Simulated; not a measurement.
# BH3 (triplet): wB97M-V, B2PLYP over vertical spin and charge gaps, def2-QZVPP

Aim: run BH3 (triplet) with these functionals over vertical spin and charge gaps, and hold them against the top wave-function level at the same points.

Method: def2-QZVPP, all electrons in the functionals, frozen cores in the correlation of double hybrids and RPA; program: unnamed code, Gaussian basis.

The runs, in order: wB97M-V, B2PLYP, at charge 0, triplet; charge 0, singlet; charge 0, quintet; charge 1, doublet; charge 1, quartet.

2 further runs of the same task are left out: 2 set aside as unsound or not needed.

## 1. The system

The geometry is a PBE0/def2-TZVP stationary point (not a proven minimum).

4 atoms, charge 0, spin multiplicity 3.

Atoms are counted from 1 here; the program's logs count them from 0.

Bond lengths: B1–H2 1.281 Å, B1–H3 1.186 Å, B1–H4 1.281 Å. Angles: H2–B1–H3 117.7°, H2–B1–H4 49.8°, H3–B1–H4 117.7°.

Geometry (Å):

```xyz
4
charge 0, multiplicity 3
B    -0.1149    0.0000    0.0891
H     0.3114    0.5391   -0.9919
H     0.6095    0.0000    1.0286
H     0.3113   -0.5391   -0.9919
```

No dispersion term is added; wB97M-V holds VV10 nonlocal correlation.

The geometry shown and the zero of energy belong to the point charge 0, triplet. The yardstick, UCCSD(T), and other wave-function levels (R restricted, U unrestricted, valence and pair active spaces) come from earlier runs.

## 2. wB97M-V, charge 0, triplet

Contents of in.yaml:

```yaml
crystal:
  periodic: [false, false, false]
  atoms:
    - {symbol: B, position_ang: [-0.114887, 0.000009, 0.089052]}
    - {symbol: H, position_ang: [0.311423, 0.539087, -0.991887]}
    - {symbol: H, position_ang: [0.609492, -0.000048, 1.028622]}
    - {symbol: H, position_ang: [0.311340, -0.539134, -0.991888]}
basis:
  gaussian: {orbitals: "def2-QZVPP.json"}
magnetization: {spin_polarized: true, initial_magnetization: 2}
hamiltonian: {xc: {name: wB97M-V}}
output: {orbitals: {seedname: orbitals}}
```

On the command line:

```sh
dft run in.yaml --threads 1 --pin off --events-out ev --progress --plain --max-ram 2393MiB
```

The program printed:

```text
Functional definition: wB97M-V
  name "wB97M-V"
  cite "Mardirossian & Head-Gordon, J. Chem. Phys. 144, 214110 (2016) doi:10.1063/1.4952647"
  cite "Becke, J. Chem. Phys. 107, 8554 (1997) doi:10.1063/1.475007"
  cite "Vydrov & Van Voorhis, J. Chem. Phys. 133, 244103 (2010) doi:10.1063/1.3521275"
  # Of w^i u^j: cxij and so on, Table III.
  parameter omega = 0.3/bohr
  parameter cx = 0.15
  parameter cx01 = 1.007
  parameter cx10 = 0.259
  parameter css00 = 0.443
  parameter css04 = -1.437
  parameter css10 = -4.535
  parameter css20 = -3.390
  parameter css43 = 4.278
  parameter cos00 = 1.000
  parameter cos10 = 1.358
  parameter cos20 = 2.924
  parameter cos21 = -8.812
  parameter cos60 = -1.390
  parameter cos61 = 9.142
  parameter b = 6.0
  parameter c = 0.01
  gx(w, u) = 1 - cx + cx01*u + cx10*w
  gss(w, u) = css00 + css04*u^4 + css10*w + css20*w^2 + css43*w^4*u^3
  gos(w, u) = cos00 + cos10*w + (cos20 + cos21*u)*w^2 + (cos60 + cos61*u)*w^6
  exchange = spin_sum(e_x_unif_sr(omega)*gx(b97_w, b97_u_x)) + cx*exact_x_sr(omega) + exact_x_lr(omega)
  correlation = spin_sum(e_c_pw_mod_same_spin*gss(b97_w, b97_u_same))
      + integral(e_c_pw_mod_opposite_spin*gos(b97_w_opposite, b97_u_opposite)) + vv10(b, c)
391 factors; their error is unknown
140 factors; integrals over basis functions are off by at most 2.4e-5 eV
mean field evaluation 1: about -718.9868 eV, gradient 9.1e0 eV
mean field evaluation 2: about -719.5156 eV, gradient 3.0e0 eV
mean field evaluation 4: about -719.5943 eV, gradient 2.5e-1 eV
mean field evaluation 8: about -719.5981 eV, gradient 6.7e-3 eV
mean field -719.59809616 eV, -26.4447422727 hartree, gradient 7.1e-5 eV, S^2 2.001868; 0 other end points of the search recorded, 0 dependent functions left out
reference -719.59814293 eV, -26.4447439916 hartree; 5, 3 occupied and 142, 144 virtual orbitals, 391 factors
Total energy: -719.59814293 eV, -26.4447439916 hartree
```

Run time: 5 s. Hardware: 1 thread of Arm Neoverse V1, shared host.

From the report: ⟨S²⟩ of the determinant 2.002 (pure triplet: 2.00).

## 3. wB97M-V, charge 0, singlet

in.yaml, as its differences from that of step 2:

```diff
@@ -9,3 +9,3 @@
   gaussian: {orbitals: "def2-QZVPP.json"}
-magnetization: {spin_polarized: true, initial_magnetization: 2}
+magnetization: {spin_polarized: true, initial_magnetization: 0}
 hamiltonian: {xc: {name: wB97M-V}}
```

The command is unchanged.

The program printed:

```text
Functional definition: wB97M-V
  name "wB97M-V"
  cite "Mardirossian & Head-Gordon, J. Chem. Phys. 144, 214110 (2016) doi:10.1063/1.4952647"
  cite "Becke, J. Chem. Phys. 107, 8554 (1997) doi:10.1063/1.475007"
  cite "Vydrov & Van Voorhis, J. Chem. Phys. 133, 244103 (2010) doi:10.1063/1.3521275"
  # Of w^i u^j: cxij and so on, Table III.
  parameter omega = 0.3/bohr
  parameter cx = 0.15
  parameter cx01 = 1.007
  parameter cx10 = 0.259
  parameter css00 = 0.443
  parameter css04 = -1.437
  parameter css10 = -4.535
  parameter css20 = -3.390
  parameter css43 = 4.278
  parameter cos00 = 1.000
  parameter cos10 = 1.358
  parameter cos20 = 2.924
  parameter cos21 = -8.812
  parameter cos60 = -1.390
  parameter cos61 = 9.142
  parameter b = 6.0
  parameter c = 0.01
  gx(w, u) = 1 - cx + cx01*u + cx10*w
  gss(w, u) = css00 + css04*u^4 + css10*w + css20*w^2 + css43*w^4*u^3
  gos(w, u) = cos00 + cos10*w + (cos20 + cos21*u)*w^2 + (cos60 + cos61*u)*w^6
  exchange = spin_sum(e_x_unif_sr(omega)*gx(b97_w, b97_u_x)) + cx*exact_x_sr(omega) + exact_x_lr(omega)
  correlation = spin_sum(e_c_pw_mod_same_spin*gss(b97_w, b97_u_same))
      + integral(e_c_pw_mod_opposite_spin*gos(b97_w_opposite, b97_u_opposite)) + vv10(b, c)
391 factors; their error is unknown
140 factors; integrals over basis functions are off by at most 2.4e-5 eV
mean field evaluation 1: about -718.7786 eV, gradient 9.2e0 eV
mean field evaluation 2: about -719.2958 eV, gradient 2.3e0 eV
mean field evaluation 4: about -719.3395 eV, gradient 1.6e-1 eV
mean field evaluation 8: about -719.3403 eV, gradient 1.8e-2 eV
mean field evaluation 16: about -719.3734 eV, gradient 5.8e-1 eV
mean field evaluation 32: about -718.7786 eV, gradient 9.2e0 eV
mean field -719.41392711 eV, -26.4379741851 hartree, gradient 1.1e-5 eV, S^2 0.510375; 6 other end points of the search recorded, 0 dependent functions left out
reference -719.41397459 eV, -26.4379759297 hartree; 4, 4 occupied and 143, 143 virtual orbitals, 391 factors
Total energy: -719.41397459 eV, -26.4379759297 hartree
```

Run time: 18 s. Hardware: 1 thread of Arm Neoverse V1, shared host; peak memory 0.3 GiB.

From the report: ⟨S²⟩ of the determinant 0.510 (pure singlet: 0.00). The determinant is far from a pure spin state, so its energy mixes those of several spin states (harmless only where they are near-degenerate, as at dissociation).

From charge 0, triplet: +0.184 eV.

## 4. wB97M-V, charge 0, quintet

in.yaml, as its differences from that of step 3:

```diff
@@ -9,3 +9,3 @@
   gaussian: {orbitals: "def2-QZVPP.json"}
-magnetization: {spin_polarized: true, initial_magnetization: 0}
+magnetization: {spin_polarized: true, initial_magnetization: 4}
 hamiltonian: {xc: {name: wB97M-V}}
```

Same command.

The program printed:

```text
Functional definition: wB97M-V
  name "wB97M-V"
  cite "Mardirossian & Head-Gordon, J. Chem. Phys. 144, 214110 (2016) doi:10.1063/1.4952647"
  cite "Becke, J. Chem. Phys. 107, 8554 (1997) doi:10.1063/1.475007"
  cite "Vydrov & Van Voorhis, J. Chem. Phys. 133, 244103 (2010) doi:10.1063/1.3521275"
  # Of w^i u^j: cxij and so on, Table III.
  parameter omega = 0.3/bohr
  parameter cx = 0.15
  parameter cx01 = 1.007
  parameter cx10 = 0.259
  parameter css00 = 0.443
  parameter css04 = -1.437
  parameter css10 = -4.535
  parameter css20 = -3.390
  parameter css43 = 4.278
  parameter cos00 = 1.000
  parameter cos10 = 1.358
  parameter cos20 = 2.924
  parameter cos21 = -8.812
  parameter cos60 = -1.390
  parameter cos61 = 9.142
  parameter b = 6.0
  parameter c = 0.01
  gx(w, u) = 1 - cx + cx01*u + cx10*w
  gss(w, u) = css00 + css04*u^4 + css10*w + css20*w^2 + css43*w^4*u^3
  gos(w, u) = cos00 + cos10*w + (cos20 + cos21*u)*w^2 + (cos60 + cos61*u)*w^6
  exchange = spin_sum(e_x_unif_sr(omega)*gx(b97_w, b97_u_x)) + cx*exact_x_sr(omega) + exact_x_lr(omega)
  correlation = spin_sum(e_c_pw_mod_same_spin*gss(b97_w, b97_u_same))
      + integral(e_c_pw_mod_opposite_spin*gos(b97_w_opposite, b97_u_opposite)) + vv10(b, c)
391 factors; their error is unknown
140 factors; integrals over basis functions are off by at most 2.4e-5 eV
mean field evaluation 1: about -708.3126 eV, gradient 1.1e1 eV
mean field evaluation 2: about -709.0971 eV, gradient 3.9e0 eV
mean field evaluation 4: about -709.2401 eV, gradient 5.4e-1 eV
mean field evaluation 8: about -709.2681 eV, gradient 1.2e-1 eV
mean field evaluation 16: about -709.2665 eV, gradient 3.3e-3 eV
mean field evaluation 32: about -709.2664 eV, gradient 1.9e-5 eV
mean field -709.26644489 eV, -26.0650610918 hartree, gradient 1.9e-5 eV, S^2 6.000733; 5 other end points of the search recorded, 0 dependent functions left out
reference -709.26648502 eV, -26.0650625663 hartree; 6, 2 occupied and 141, 145 virtual orbitals, 391 factors
Total energy: -709.26648502 eV, -26.0650625663 hartree
```

It took 17 s on 1 thread of Arm Neoverse V1, shared host; peak memory 0.27 GiB.

From the report: ⟨S²⟩ of the determinant 6.001 (pure quintet: 6.00).

From charge 0, triplet: +10.332 eV.

## 5. wB97M-V, charge 1, doublet

in.yaml, as its differences from that of step 4:

```diff
@@ -9,3 +9,4 @@
   gaussian: {orbitals: "def2-QZVPP.json"}
-magnetization: {spin_polarized: true, initial_magnetization: 4}
+total_charge: 1
+magnetization: {spin_polarized: true, initial_magnetization: 1}
 hamiltonian: {xc: {name: wB97M-V}}
```

Same command.

The program printed:

```text
Functional definition: wB97M-V
  name "wB97M-V"
  cite "Mardirossian & Head-Gordon, J. Chem. Phys. 144, 214110 (2016) doi:10.1063/1.4952647"
  cite "Becke, J. Chem. Phys. 107, 8554 (1997) doi:10.1063/1.475007"
  cite "Vydrov & Van Voorhis, J. Chem. Phys. 133, 244103 (2010) doi:10.1063/1.3521275"
  # Of w^i u^j: cxij and so on, Table III.
  parameter omega = 0.3/bohr
  parameter cx = 0.15
  parameter cx01 = 1.007
  parameter cx10 = 0.259
  parameter css00 = 0.443
  parameter css04 = -1.437
  parameter css10 = -4.535
  parameter css20 = -3.390
  parameter css43 = 4.278
  parameter cos00 = 1.000
  parameter cos10 = 1.358
  parameter cos20 = 2.924
  parameter cos21 = -8.812
  parameter cos60 = -1.390
  parameter cos61 = 9.142
  parameter b = 6.0
  parameter c = 0.01
  gx(w, u) = 1 - cx + cx01*u + cx10*w
  gss(w, u) = css00 + css04*u^4 + css10*w + css20*w^2 + css43*w^4*u^3
  gos(w, u) = cos00 + cos10*w + (cos20 + cos21*u)*w^2 + (cos60 + cos61*u)*w^6
  exchange = spin_sum(e_x_unif_sr(omega)*gx(b97_w, b97_u_x)) + cx*exact_x_sr(omega) + exact_x_lr(omega)
  correlation = spin_sum(e_c_pw_mod_same_spin*gss(b97_w, b97_u_same))
      + integral(e_c_pw_mod_opposite_spin*gos(b97_w_opposite, b97_u_opposite)) + vv10(b, c)
391 factors; their error is unknown
140 factors; integrals over basis functions are off by at most 2.4e-5 eV
mean field evaluation 1: about -709.7885 eV, gradient 1.0e1 eV
mean field evaluation 2: about -710.2987 eV, gradient 2.0e0 eV
mean field evaluation 4: about -710.3249 eV, gradient 1.2e-1 eV
mean field evaluation 8: about -710.3267 eV, gradient 1.9e-2 eV
mean field evaluation 16: about -710.3267 eV, gradient 7.2e-5 eV
mean field -710.32669694 eV, -26.1040246357 hartree, gradient 3.5e-5 eV, S^2 0.751849; 1 other end points of the search recorded, 0 dependent functions left out
reference -710.32673553 eV, -26.1040260539 hartree; 4, 3 occupied and 143, 144 virtual orbitals, 391 factors
Total energy: -710.32673553 eV, -26.1040260539 hartree
```

It took 11 s on 1 thread of Arm Neoverse V1, shared host; peak memory 0.27 GiB.

From the report: ⟨S²⟩ of the determinant 0.752 (pure doublet: 0.75).

From charge 0, triplet: +9.271 eV.

## 6. wB97M-V, charge 1, quartet

in.yaml, as its differences from that of step 5:

```diff
@@ -10,3 +10,3 @@
 total_charge: 1
-magnetization: {spin_polarized: true, initial_magnetization: 1}
+magnetization: {spin_polarized: true, initial_magnetization: 3}
 hamiltonian: {xc: {name: wB97M-V}}
```

Same command.

The program printed:

```text
Functional definition: wB97M-V
  name "wB97M-V"
  cite "Mardirossian & Head-Gordon, J. Chem. Phys. 144, 214110 (2016) doi:10.1063/1.4952647"
  cite "Becke, J. Chem. Phys. 107, 8554 (1997) doi:10.1063/1.475007"
  cite "Vydrov & Van Voorhis, J. Chem. Phys. 133, 244103 (2010) doi:10.1063/1.3521275"
  # Of w^i u^j: cxij and so on, Table III.
  parameter omega = 0.3/bohr
  parameter cx = 0.15
  parameter cx01 = 1.007
  parameter cx10 = 0.259
  parameter css00 = 0.443
  parameter css04 = -1.437
  parameter css10 = -4.535
  parameter css20 = -3.390
  parameter css43 = 4.278
  parameter cos00 = 1.000
  parameter cos10 = 1.358
  parameter cos20 = 2.924
  parameter cos21 = -8.812
  parameter cos60 = -1.390
  parameter cos61 = 9.142
  parameter b = 6.0
  parameter c = 0.01
  gx(w, u) = 1 - cx + cx01*u + cx10*w
  gss(w, u) = css00 + css04*u^4 + css10*w + css20*w^2 + css43*w^4*u^3
  gos(w, u) = cos00 + cos10*w + (cos20 + cos21*u)*w^2 + (cos60 + cos61*u)*w^6
  exchange = spin_sum(e_x_unif_sr(omega)*gx(b97_w, b97_u_x)) + cx*exact_x_sr(omega) + exact_x_lr(omega)
  correlation = spin_sum(e_c_pw_mod_same_spin*gss(b97_w, b97_u_same))
      + integral(e_c_pw_mod_opposite_spin*gos(b97_w_opposite, b97_u_opposite)) + vv10(b, c)
391 factors; their error is unknown
140 factors; integrals over basis functions are off by at most 2.4e-5 eV
mean field evaluation 1: about -704.7003 eV, gradient 1.2e1 eV
mean field evaluation 2: about -705.5083 eV, gradient 2.8e0 eV
mean field evaluation 4: about -705.5915 eV, gradient 4.8e-1 eV
mean field evaluation 8: about -705.6052 eV, gradient 1.1e-1 eV
mean field evaluation 16: about -705.6054 eV, gradient 7.5e-5 eV
mean field -705.60541749 eV, -25.9305208161 hartree, gradient 7.5e-5 eV, S^2 3.750718; 0 other end points of the search recorded, 0 dependent functions left out
reference -705.60545797 eV, -25.9305223039 hartree; 5, 2 occupied and 142, 145 virtual orbitals, 391 factors
Total energy: -705.60545797 eV, -25.9305223039 hartree
```

Wall time 6 s (1 thread of Arm Neoverse V1, shared host).

From the report: ⟨S²⟩ of the determinant 3.751 (pure quartet: 3.75).

From charge 0, triplet: +13.993 eV.

[end of part 1 of 2]
